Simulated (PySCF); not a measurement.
**CH3BO: electronic excitations at several levels of theory**

How much do the electronic excitations of CH3BO (`[BH3-]C#[O+]`) depend on the level of theory, and what does each level cost?

Computed with PySCF 2.14.0, with density-fitted response routines of our own, on a single molecule in the gas phase. Atoms count from 0, in the outputs and in this text.

**The experiment to reproduce.**

NIST CCCBDB Release 22 (SRD 101), experimental dipoles reports, for the gas: dipole moment 1.698 D.

The runs below are set against these values where they give the same quantity.

## 1. The starting structure

6 atoms, charge 0, multiplicity 1; geometry from: GFN2-xTB.

Bonds of the start (Å): B0–C1 1.47, C1–O2 1.14, B0–H3 1.19, B0–H4 1.19, B0–H5 1.19.

## 2. Geometry optimisation at PBE0-D3(BJ)/def2-SVP

The job: settings as JSON, then the geometry in Å.

```
{"job": {"xc": "PBE0", "basis": "def2-SVP", "d3": "d3bj", "grid": 1, "kind": "geom"}, "charge": 0, "multiplicity": 1}
B     -0.513670     0.008550    -0.019310
C      0.959390    -0.005550     0.008920
O      2.100860    -0.024780     0.036670
H     -0.839050    -0.868860    -0.750490
H     -0.860750    -0.182260     1.100380
H     -0.840540     1.076880    -0.419310
```

The log of the run:

```text
step   0  E = -139.69126815  max force = 0.041812
step   1  E = -139.69370182  max force = 0.009619
step   2  E = -139.69384770  max force = 0.002937
step   3  E = -139.69386346  max force = 0.000299
step   4  E = -139.69386416  max force = 0.000093
optimisation converged
```

Run time: 7.3 s. Hardware: 1 thread, shared host.

Along the way:

```
step  energy from step 0 (eV)  largest force component (eV/Å)
   0                   0.0000                          2.1501
   1                  -0.0662                          0.4946
   2                  -0.0702                          0.1510
   3                  -0.0706                          0.0154
   4                  -0.0706                          0.0048
```

Distances of close pairs at the start and the end, largest changes first:

```
 bond  before (Å)  after (Å)  change (Å)
B0–C1       1.473      1.519      +0.045
B0–H5       1.187      1.220      +0.034
B0–H4       1.188      1.221      +0.033
B0–H3       1.188      1.221      +0.033
C1–O2       1.142      1.132      -0.010
```

The next job starts from the end point, and lists it.

```
                         at the end point                value
  point group (found at 0.08 Å tolerance)                  C3v
rotational constants (GHz, main isotopes)  119.8, 8.765, 8.765
                        dipole moment (D)                 1.49
```

## 3. Ultraviolet spectrum: PBE0/def2-SVP

The job: settings as JSON, then the geometry in Å.

```
{"job": {"kind": "uv", "xc": "PBE0", "basis": "def2-SVP"}, "charge": 0, "multiplicity": 1}
B     -0.540473     0.006486    -0.017774
C      0.977937    -0.006592     0.009393
O      2.109477    -0.019207     0.031854
H     -0.840303    -0.901927    -0.775840
H     -0.866330    -0.190591     1.142005
H     -0.834069     1.115811    -0.432777
```

Level: TDDFT PBE0/def2-SVP, vertical, gas phase, core orbitals frozen in the response.

The log of the run:

```text
coarse grid: 5120 points
cycle   1  E = -139.5837372859  dE =  2.769e-01  |g| = 5.895e-01  |ddm| = 2.421e+00
cycle   2  E = -139.4051663956  dE =  1.786e-01  |g| = 1.161e+00  |ddm| = 1.038e+00
cycle   3  E = -139.6557513472  dE = -2.506e-01  |g| = 1.551e-01  |ddm| = 6.717e-01
cycle   4  E = -139.6627418412  dE = -6.990e-03  |g| = 3.189e-02  |ddm| = 1.611e-01
cycle   5  E = -139.6629903369  dE = -2.485e-04  |g| = 7.664e-03  |ddm| = 3.050e-02
cycle   6  E = -139.6630081683  dE = -1.783e-05  |g| = 1.112e-03  |ddm| = 8.335e-03
cycle   7  E = -139.6630085208  dE = -3.525e-07  |g| = 3.722e-05  |ddm| = 1.069e-03
final grid: 49744 points
cycle   8  E = -139.6916280512  dE =  4.573e-06  |g| = 1.091e-02  |ddm| = 1.689e-02
cycle   9  E = -139.6915433735  dE =  8.468e-05  |g| = 2.376e-02  |ddm| = 1.905e-02
cycle  10  E = -139.6916514745  dE = -1.081e-04  |g| = 6.279e-04  |ddm| = 1.300e-02
cycle  11  E = -139.6916515992  dE = -1.248e-07  |g| = 5.338e-05  |ddm| = 6.961e-04
cycle  12  E = -139.6916516000  dE = -7.508e-10  |g| = 2.006e-05  |ddm| = 6.516e-05
converged SCF energy = -139.6916516000

Static polarisability (au): isotropic 29.614, principal 24.025 24.043 40.775

Singlet excitations
state   eV       nm        f      main configurations
  1   6.3101    196.5   0.00000   H->L 0.51, H-1->L+1 0.49
  2   6.5983    187.9   0.01503   H-1->L 0.39, H->L+1 0.39, H-1->L+1 0.10
  3   6.6014    187.8   0.01540   H-1->L+1 0.40, H->L 0.38, H-1->L 0.09
  4   8.3537    148.4   0.54280   H-1->L 0.48, H->L+1 0.47
  5   8.4491    146.7   0.04378   H-2->L 0.94
  6   8.4515    146.7   0.04329   H-2->L+1 0.94
  7  10.1268    122.4   0.00000   H-4->L 0.50, H-3->L+1 0.49
  8  10.5590    117.4   0.00024   H-3->L 0.44, H-4->L+1 0.44
  9  10.5591    117.4   0.00027   H-3->L+1 0.45, H-4->L 0.44
 10  10.7323    115.5   0.09688   H->L+2 0.98

Triplet excitations (Tamm-Dancoff, eV): 5.6587 5.9238 5.9268 6.2991
```

Wall time 3.1 s (1 thread, shared host).

Frontier orbitals and where they lie:

```
orbital      eV                      atoms
 HOMO−3  -14.41           O2 64 %, C1 33 %
 HOMO−2  -11.11  B0 43 %, C1 16 %, H5 13 %
 HOMO−1   -9.49  B0 46 %, H5 28 %, H3 12 %
   HOMO   -9.48  B0 46 %, H4 25 %, H3 17 %
   LUMO   -1.38   C1 57 %, O2 26 %, H5 8 %
 LUMO+1   -1.38   C1 57 %, O2 26 %, H4 7 %
 LUMO+2    2.78   B0 58 %, C1 21 %, H4 5 %
```

With each of the 10 states as a Gaussian band of 0.4 eV half-width at 1/e, the curve within the window shown has maxima at 187 nm (ε 1,200), 148 nm (ε 25,000), 115 nm (ε 3,900) L/(mol cm). Beyond the last state computed it falls off for lack of states. The curve at chosen wavelengths:

```json
{"nm": "112", "ε (L/mol/cm)": "2240"}
{"nm": "116", "ε (L/mol/cm)": "3792"}
{"nm": "120", "ε (L/mol/cm)": "1228"}
{"nm": "124", "ε (L/mol/cm)": "104"}
{"nm": "129", "ε (L/mol/cm)": "4"}
{"nm": "133", "ε (L/mol/cm)": "127"}
{"nm": "137", "ε (L/mol/cm)": "1766"}
{"nm": "141", "ε (L/mol/cm)": "9329"}
{"nm": "145", "ε (L/mol/cm)": "21567"}
{"nm": "149", "ε (L/mol/cm)": "24642"}
{"nm": "154", "ε (L/mol/cm)": "12636"}
{"nm": "158", "ε (L/mol/cm)": "4224"}
{"nm": "162", "ε (L/mol/cm)": "930"}
{"nm": "166", "ε (L/mol/cm)": "156"}
{"nm": "170", "ε (L/mol/cm)": "87"}
{"nm": "174", "ε (L/mol/cm)": "244"}
{"nm": "179", "ε (L/mol/cm)": "671"}
{"nm": "183", "ε (L/mol/cm)": "1048"}
{"nm": "187", "ε (L/mol/cm)": "1230"}
{"nm": "191", "ε (L/mol/cm)": "1123"}
{"nm": "195", "ε (L/mol/cm)": "823"}
{"nm": "199", "ε (L/mol/cm)": "496"}
{"nm": "204", "ε (L/mol/cm)": "208"}
{"nm": "208", "ε (L/mol/cm)": "88"}
{"nm": "212", "ε (L/mol/cm)": "33"}
{"nm": "216", "ε (L/mol/cm)": "11"}
```

Further results of this job:

```
           property  computed  measured
  dipole moment (D)      1.49      1.70
polarisability (Å³)      4.39         –
 HOMO–LUMO gap (eV)      8.10         –
      −ε(HOMO) (eV)      9.48         –
```

Measured: gas; NIST CCCBDB Release 22 (SRD 101), experimental dipoles.

## 4. Excited states and response: PBE0/def2-TZVP

The job, as its differences from that of step 3:

```diff
@@ -1,2 +1,2 @@
-{"job": {"kind": "uv", "xc": "PBE0", "basis": "def2-SVP"}, "charge": 0, "multiplicity": 1}
+{"job": {"kind": "uv", "xc": "PBE0", "basis": "def2-TZVP"}, "charge": 0, "multiplicity": 1}
 B     -0.540473     0.006486    -0.017774
```

Level: TDDFT PBE0/def2-TZVP, vertical, gas phase, core orbitals frozen in the response.

The log of the run:

```text
coarse grid: 5120 points
cycle   1  E = -139.7778470054  dE =  2.918e-01  |g| = 5.979e-01  |ddm| = 1.869e+00
cycle   2  E = -139.6047706070  dE =  1.731e-01  |g| = 1.174e+00  |ddm| = 7.533e-01
cycle   3  E = -139.8478775833  dE = -2.431e-01  |g| = 1.592e-01  |ddm| = 4.883e-01
cycle   4  E = -139.8547234363  dE = -6.846e-03  |g| = 3.808e-02  |ddm| = 1.200e-01
cycle   5  E = -139.8550357643  dE = -3.123e-04  |g| = 9.511e-03  |ddm| = 2.538e-02
cycle   6  E = -139.8550604883  dE = -2.472e-05  |g| = 1.398e-03  |ddm| = 7.136e-03
cycle   7  E = -139.8550610525  dE = -5.641e-07  |g| = 7.269e-05  |ddm| = 1.151e-03
final grid: 49744 points
cycle   8  E = -139.8535932821  dE = -7.439e-06  |g| = 1.053e-02  |ddm| = 2.194e-02
cycle   9  E = -139.8535212884  dE =  7.199e-05  |g| = 2.258e-02  |ddm| = 1.326e-02
cycle  10  E = -139.8536132216  dE = -9.193e-05  |g| = 8.762e-04  |ddm| = 9.138e-03
cycle  11  E = -139.8536134024  dE = -1.808e-07  |g| = 1.477e-04  |ddm| = 6.648e-04
cycle  12  E = -139.8536134085  dE = -6.104e-09  |g| = 2.024e-05  |ddm| = 1.037e-04
cycle  13  E = -139.8536134086  dE = -6.861e-11  |g| = 7.202e-06  |ddm| = 1.435e-05
converged SCF energy = -139.8536134086

Static polarisability (au): isotropic 32.488, principal 26.524 26.537 44.405

Singlet excitations
state   eV       nm        f      main configurations
  1   6.3367    195.7   0.00000   H->L 0.51, H-1->L+1 0.48
  2   6.6025    187.8   0.01369   H-1->L 0.39, H->L+1 0.39, H-1->L+1 0.10
  3   6.6054    187.7   0.01410   H-1->L+1 0.40, H->L 0.38, H-1->L 0.09
  4   8.2849    149.7   0.58092   H-1->L 0.48, H->L+1 0.47
  5   8.4659    146.5   0.03641   H-2->L 0.94
  6   8.4683    146.4   0.03632   H-2->L+1 0.94
  7   9.1746    135.1   0.08487   H->L+2 0.99
  8   9.1775    135.1   0.08557   H-1->L+2 0.99
  9  10.0736    123.1   0.00000   H-4->L 0.50, H-3->L+1 0.49
 10  10.4747    118.4   0.00115   H-3->L 0.46, H-4->L+1 0.46

Triplet excitations (Tamm-Dancoff, eV): 5.6699 5.9395 5.9427 6.3262
```

Run time: 5.2 s. Hardware: 1 thread, shared host.

In short: HOMO -9.56 eV, LUMO -1.43 eV; lowest singlet 6.34 eV.

## 5. TDDFT and polarisability: PBE0/aug-cc-pVDZ

The job, as its differences from that of step 4:

```diff
@@ -1,2 +1,2 @@
-{"job": {"kind": "uv", "xc": "PBE0", "basis": "def2-TZVP"}, "charge": 0, "multiplicity": 1}
+{"job": {"kind": "uv", "xc": "PBE0", "basis": "aug-cc-pVDZ"}, "charge": 0, "multiplicity": 1}
 B     -0.540473     0.006486    -0.017774
```

With the program's defaults for keys left out, this is: TDDFT PBE0/aug-cc-pVDZ, vertical, gas phase, core orbitals frozen in the response.

The log of the run:

```text
coarse grid: 5120 points
cycle   1  E = -139.7345868175  dE =  3.084e-01  |g| = 5.669e-01  |ddm| = 6.017e+00
cycle   2  E = -139.5765048197  dE =  1.581e-01  |g| = 1.101e+00  |ddm| = 2.256e+00
cycle   3  E = -139.8015927596  dE = -2.251e-01  |g| = 1.518e-01  |ddm| = 1.315e+00
cycle   4  E = -139.8080489682  dE = -6.456e-03  |g| = 3.206e-02  |ddm| = 3.474e-01
cycle   5  E = -139.8082941222  dE = -2.452e-04  |g| = 7.800e-03  |ddm| = 6.630e-02
cycle   6  E = -139.8083126900  dE = -1.857e-05  |g| = 1.024e-03  |ddm| = 2.349e-02
cycle   7  E = -139.8083129914  dE = -3.014e-07  |g| = 3.914e-05  |ddm| = 2.147e-03
final grid: 49744 points
cycle   8  E = -139.8145156819  dE =  7.802e-07  |g| = 1.018e-02  |ddm| = 7.536e-02
cycle   9  E = -139.8144434587  dE =  7.222e-05  |g| = 2.207e-02  |ddm| = 3.817e-02
cycle  10  E = -139.8145363187  dE = -9.286e-05  |g| = 8.128e-04  |ddm| = 2.388e-02
cycle  11  E = -139.8145365206  dE = -2.019e-07  |g| = 7.311e-05  |ddm| = 2.304e-03
cycle  12  E = -139.8145365217  dE = -1.116e-09  |g| = 3.750e-05  |ddm| = 2.281e-04
cycle  13  E = -139.8145365221  dE = -3.983e-10  |g| = 1.059e-05  |ddm| = 1.052e-04
converged SCF energy = -139.8145365221

Static polarisability (au): isotropic 34.220, principal 28.343 28.356 45.962

Singlet excitations
state   eV       nm        f      main configurations
  1   6.3044    196.7   0.00000   H->L 0.51, H-1->L+1 0.48
  2   6.5685    188.8   0.01390   H-1->L 0.39, H->L+1 0.39, H-1->L+1 0.10
  3   6.5713    188.7   0.01431   H-1->L+1 0.40, H->L 0.38, H-1->L 0.09
  4   8.1875    151.4   0.58356   H-1->L 0.47, H->L+1 0.47
  5   8.4386    146.9   0.00750   H-2->L 0.80, H-1->L+2 0.14
  6   8.4409    146.9   0.00594   H-2->L+1 0.78, H->L+2 0.17
  7   8.4685    146.4   0.08913   H->L+2 0.82, H-2->L+1 0.15
  8   8.4712    146.4   0.08825   H-1->L+2 0.84, H-2->L 0.13
  9   9.4103    131.8   0.00005   H->L+4 0.58, H-1->L+5 0.40
 10   9.4196    131.6   0.01364   H->L+3 0.56, H-1->L+5 0.12, H->L+4 0.09

Triplet excitations (Tamm-Dancoff, eV): 5.6493 5.9171 5.9202 6.2939
```

It took 4.4 s on 1 thread, shared host.

Key values: HOMO -9.54 eV, LUMO -1.45 eV; lowest singlet 6.30 eV.

## 6. Excited states and response: PBE0/aug-cc-pVTZ

The job, as its differences from that of step 5:

```diff
@@ -1,2 +1,2 @@
-{"job": {"kind": "uv", "xc": "PBE0", "basis": "aug-cc-pVDZ"}, "charge": 0, "multiplicity": 1}
+{"job": {"kind": "uv", "xc": "PBE0", "basis": "aug-cc-pVTZ"}, "charge": 0, "multiplicity": 1}
 B     -0.540473     0.006486    -0.017774
```

With the program's defaults for keys left out, this is: TDDFT PBE0/aug-cc-pVTZ, vertical, gas phase, core orbitals frozen in the response.

The log of the run:

```text
coarse grid: 5120 points
cycle   1  E = -139.7768364124  dE =  2.921e-01  |g| = 5.943e-01  |ddm| = 5.283e+00
cycle   2  E = -139.6088687252  dE =  1.680e-01  |g| = 1.163e+00  |ddm| = 2.024e+00
cycle   3  E = -139.8461774345  dE = -2.373e-01  |g| = 1.583e-01  |ddm| = 1.223e+00
cycle   4  E = -139.8528936901  dE = -6.716e-03  |g| = 3.813e-02  |ddm| = 3.413e-01
cycle   5  E = -139.8532005187  dE = -3.068e-04  |g| = 9.560e-03  |ddm| = 6.495e-02
cycle   6  E = -139.8532252898  dE = -2.477e-05  |g| = 1.380e-03  |ddm| = 1.974e-02
cycle   7  E = -139.8532258431  dE = -5.533e-07  |g| = 8.502e-05  |ddm| = 2.518e-03
final grid: 49744 points
cycle   8  E = -139.8499768765  dE = -1.480e-05  |g| = 1.057e-02  |ddm| = 1.430e-01
cycle   9  E = -139.8499049770  dE =  7.190e-05  |g| = 2.268e-02  |ddm| = 3.445e-02
cycle  10  E = -139.8499967927  dE = -9.182e-05  |g| = 8.389e-04  |ddm| = 2.298e-02
cycle  11  E = -139.8499969610  dE = -1.683e-07  |g| = 1.499e-04  |ddm| = 1.919e-03
cycle  12  E = -139.8499969667  dE = -5.778e-09  |g| = 3.561e-05  |ddm| = 2.671e-04
cycle  13  E = -139.8499969670  dE = -2.580e-10  |g| = 1.463e-05  |ddm| = 8.021e-05
converged SCF energy = -139.8499969670

Static polarisability (au): isotropic 34.316, principal 28.544 28.557 45.847

Singlet excitations
state   eV       nm        f      main configurations
  1   6.3214    196.1   0.00000   H->L 0.51, H-1->L+1 0.48
  2   6.5821    188.4   0.01402   H-1->L 0.39, H->L+1 0.39, H-1->L+1 0.10
  3   6.5849    188.3   0.01444   H-1->L+1 0.40, H->L 0.38, H-1->L 0.09
  4   8.1976    151.2   0.57816   H-1->L 0.47, H->L+1 0.46
  5   8.4310    147.1   0.00951   H-2->L 0.82, H-1->L+2 0.11
  6   8.4334    147.0   0.00813   H-2->L+1 0.81, H->L+2 0.13
  7   8.4608    146.5   0.08532   H->L+2 0.85, H-2->L+1 0.12
  8   8.4635    146.5   0.08461   H-1->L+2 0.86, H-2->L 0.10
  9   9.3767    132.2   0.00000   H->L+4 0.85, H-1->L+5 0.13
 10   9.3795    132.2   0.00018   H->L+5 0.48, H-1->L+4 0.47

Triplet excitations (Tamm-Dancoff, eV): 5.6584 5.9248 5.9279 6.3094
```

It took 15 s on 1 thread, shared host.

In short: HOMO -9.57 eV, LUMO -1.46 eV; lowest singlet 6.32 eV.

## 7. Ultraviolet spectrum: PBE0/def2-TZVPD

The job, as its differences from that of step 6:

```diff
@@ -1,2 +1,2 @@
-{"job": {"kind": "uv", "xc": "PBE0", "basis": "aug-cc-pVTZ"}, "charge": 0, "multiplicity": 1}
+{"job": {"kind": "uv", "xc": "PBE0", "basis": "def2-TZVPD"}, "charge": 0, "multiplicity": 1}
 B     -0.540473     0.006486    -0.017774
```

Level: TDDFT PBE0/def2-TZVPD, vertical, gas phase, core orbitals frozen in the response.

The log of the run:

```text
coarse grid: 5120 points
cycle   1  E = -139.7783044210  dE =  2.926e-01  |g| = 5.972e-01  |ddm| = 1.821e+00
cycle   2  E = -139.6056934269  dE =  1.726e-01  |g| = 1.173e+00  |ddm| = 7.935e-01
cycle   3  E = -139.8482829597  dE = -2.426e-01  |g| = 1.590e-01  |ddm| = 5.039e-01
cycle   4  E = -139.8550996937  dE = -6.817e-03  |g| = 3.815e-02  |ddm| = 1.177e-01
cycle   5  E = -139.8554135171  dE = -3.138e-04  |g| = 9.528e-03  |ddm| = 2.449e-02
cycle   6  E = -139.8554383613  dE = -2.484e-05  |g| = 1.384e-03  |ddm| = 7.465e-03
cycle   7  E = -139.8554389145  dE = -5.532e-07  |g| = 7.352e-05  |ddm| = 1.220e-03
final grid: 49744 points
cycle   8  E = -139.8539730652  dE = -7.880e-06  |g| = 1.052e-02  |ddm| = 3.337e-02
cycle   9  E = -139.8539011902  dE =  7.187e-05  |g| = 2.257e-02  |ddm| = 1.357e-02
cycle  10  E = -139.8539929695  dE = -9.178e-05  |g| = 8.786e-04  |ddm| = 9.383e-03
cycle  11  E = -139.8539931511  dE = -1.816e-07  |g| = 1.481e-04  |ddm| = 6.889e-04
cycle  12  E = -139.8539931573  dE = -6.124e-09  |g| = 2.070e-05  |ddm| = 1.116e-04
cycle  13  E = -139.8539931573  dE = -7.248e-11  |g| = 7.583e-06  |ddm| = 1.748e-05
converged SCF energy = -139.8539931573

Static polarisability (au): isotropic 34.208, principal 28.447 28.460 45.718

Singlet excitations
state   eV       nm        f      main configurations
  1   6.3164    196.3   0.00000   H->L 0.51, H-1->L+1 0.48
  2   6.5789    188.5   0.01388   H-1->L 0.39, H->L+1 0.39, H-1->L+1 0.10
  3   6.5818    188.4   0.01429   H-1->L+1 0.40, H->L 0.38, H-1->L 0.09
  4   8.2104    151.0   0.58249   H-1->L 0.47, H->L+1 0.47
  5   8.4343    147.0   0.02755   H-2->L 0.93
  6   8.4366    147.0   0.02792   H-2->L+1 0.93
  7   8.5442    145.1   0.06818   H->L+2 0.98
  8   8.5468    145.1   0.06925   H-1->L+2 0.98
  9   9.6601    128.3   0.02257   H->L+3 0.97
 10   9.6622    128.3   0.02257   H-1->L+3 0.97

Triplet excitations (Tamm-Dancoff, eV): 5.6536 5.9213 5.9244 6.3051
```

Wall time 6.4 s (1 thread, shared host).

This run: HOMO -9.57 eV, LUMO -1.46 eV; lowest singlet 6.32 eV.

## 8. Ultraviolet spectrum: PBE0/6-31+G*

The job, as its differences from that of step 7:

```diff
@@ -1,2 +1,2 @@
-{"job": {"kind": "uv", "xc": "PBE0", "basis": "def2-TZVPD"}, "charge": 0, "multiplicity": 1}
+{"job": {"kind": "uv", "xc": "PBE0", "basis": "6-31+G*"}, "charge": 0, "multiplicity": 1}
 B     -0.540473     0.006486    -0.017774
```

Level: TDDFT PBE0/6-31+G*, vertical, gas phase, core orbitals frozen in the response.

The log of the run:

```text
coarse grid: 5120 points
cycle   1  E = -139.7477191360  dE =  3.034e-01  |g| = 5.613e-01  |ddm| = 2.173e+00
cycle   2  E = -139.5972434201  dE =  1.505e-01  |g| = 1.080e+00  |ddm| = 1.000e+00
cycle   3  E = -139.8133733424  dE = -2.161e-01  |g| = 1.556e-01  |ddm| = 6.394e-01
cycle   4  E = -139.8200984635  dE = -6.725e-03  |g| = 3.045e-02  |ddm| = 1.530e-01
cycle   5  E = -139.8203204792  dE = -2.220e-04  |g| = 7.468e-03  |ddm| = 2.826e-02
cycle   6  E = -139.8203375173  dE = -1.704e-05  |g| = 9.607e-04  |ddm| = 7.824e-03
cycle   7  E = -139.8203377825  dE = -2.652e-07  |g| = 3.315e-05  |ddm| = 1.056e-03
final grid: 49744 points
cycle   8  E = -139.7987701042  dE =  5.859e-06  |g| = 1.028e-02  |ddm| = 1.739e-02
cycle   9  E = -139.7986950663  dE =  7.504e-05  |g| = 2.242e-02  |ddm| = 1.859e-02
cycle  10  E = -139.7987913439  dE = -9.628e-05  |g| = 8.027e-04  |ddm| = 1.264e-02
cycle  11  E = -139.7987915423  dE = -1.984e-07  |g| = 5.178e-05  |ddm| = 8.015e-04
cycle  12  E = -139.7987915427  dE = -4.530e-10  |g| = 3.609e-05  |ddm| = 7.018e-05
cycle  13  E = -139.7987915431  dE = -3.747e-10  |g| = 8.811e-06  |ddm| = 4.191e-05
converged SCF energy = -139.7987915431

Static polarisability (au): isotropic 31.305, principal 24.950 24.965 43.999

Singlet excitations
state   eV       nm        f      main configurations
  1   6.3198    196.2   0.00000   H->L 0.51, H-1->L+1 0.48
  2   6.6032    187.8   0.01537   H-1->L 0.39, H->L+1 0.39, H-1->L+1 0.10
  3   6.6063    187.7   0.01583   H-1->L+1 0.40, H->L 0.38, H-1->L 0.09
  4   8.2511    150.3   0.60193   H-1->L 0.47, H->L+1 0.47
  5   8.4684    146.4   0.03166   H-2->L 0.91
  6   8.4711    146.4   0.03197   H-2->L+1 0.91
  7   8.5397    145.2   0.07638   H->L+2 0.96
  8   8.5425    145.1   0.07745   H-1->L+2 0.96
  9   9.7699    126.9   0.00016   H->L+4 0.35, H-1->L+3 0.35, H-1->L+5 0.10
 10   9.7706    126.9   0.00016   H->L+3 0.38, H-1->L+4 0.32, H->L+5 0.11

Triplet excitations (Tamm-Dancoff, eV): 5.6745 5.9407 5.9437 6.3105
```

Run time: 2.8 s. Hardware: 1 thread, shared host.

This run: HOMO -9.57 eV, LUMO -1.47 eV; lowest singlet 6.32 eV.

## 9. Comparing the runs: electronic excitations

Excitations and ground-state properties, with basis size and wall time:

```
             run  lowest singlet (eV)  brightest (eV)      f  gap (eV)  α (Å³)  μ (D)  functions   time
   PBE0/def2-SVP                 6.31            8.35  0.543      8.10    4.39   1.49         57  3.1 s
  PBE0/def2-TZVP                 6.34            8.28  0.581      8.13    4.81   1.36        111  5.2 s
PBE0/aug-cc-pVDZ                 6.30            8.19  0.584      8.09    5.07   1.32         96  4.4 s
PBE0/aug-cc-pVTZ                 6.32            8.20  0.578      8.11    5.09   1.32        207   15 s
 PBE0/def2-TZVPD                 6.32            8.21  0.582      8.11    5.07   1.32        141  6.4 s
    PBE0/6-31+G*                 6.32            8.25  0.602      8.10    4.64   1.41         60  2.8 s
```

Measured dipole: 1.70 D (gas; NIST CCCBDB Release 22 (SRD 101), experimental dipoles).

## 10. Outcome

| quantity | value |
| --- | --- |
| point group | C3v |
| rotational constants (main isotopes) | 119.76, 8.77, 8.76 GHz |
| lowest singlet (PBE0/def2-SVP) | 6.31 eV (196 nm), f = 0.000 |
| brightest single state of those computed | state 4, 8.35 eV, f = 0.543 |
| lowest triplet | 5.66 eV |
| range of the lowest singlet | 6.30 to 6.34 eV |

What this shows: Single values in the summary come from the first run of each kind that ended normally (PBE0/def2-SVP), which need not be the best level. Over 4 steps the energy fell by 0.071 eV; of the close pairs, B0–C1 changed most, 1.473 to 1.519 Å. No frequency check was run at this level, so the end point may be a saddle. The first singlet state (HOMO→LUMO 0.51, HOMO−1→LUMO+1 0.49) lies at 6.31 eV and is dark; of the 10 states computed, the strongest absorption comes from state 4 at 8.35 eV. The lowest triplet lies 0.65 eV below the lowest singlet (triplets in Tamm-Dancoff, singlets in full TDDFT). The basis of PBE0/def2-SVP has no diffuse functions, so Rydberg states are missing and the high states are unreliable. The dipole moment, 1.49 D, compares with 1.70 D measured. The lowest singlet runs from 6.30 eV (PBE0/aug-cc-pVDZ) to 6.34 eV (PBE0/def2-TZVP), while the orbital gap spans 8.09 to 8.13 eV. The lowest state need not be the same one in every run. For the measured dipole, PBE0/def2-SVP misses least (0.21 D, 3.1 s) and PBE0/aug-cc-pVTZ most (0.38 D, 15 s); the quickest, PBE0/6-31+G*, misses by 0.29 D in 2.8 s. One molecule ranks no method: errors cancel, and vibration and temperature are missing from all runs.
